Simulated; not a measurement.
W (bcc (W type), Im-3m) is relaxed with DFT-r²SCAN with PAW potentials. What lattice parameters of the conventional cell result?

a = 3.168 Å.

Measured, for comparison: a (Å) 3.160 [static lattice; 0 K; as given in Daniel Mejia-Rodriguez, S. B. Trickey, Physical review. B. (2018), arXiv:1807.09216] against 3.168. The calculation is for a static lattice.

The cell was relaxed with r²SCAN under the symmetry of its start. The run is not spin-polarised. Scalar-relativistic: spin–orbit coupling is off unless named, which matters more the heavier the elements.

Potentials: the later of the program's two PAW sets.
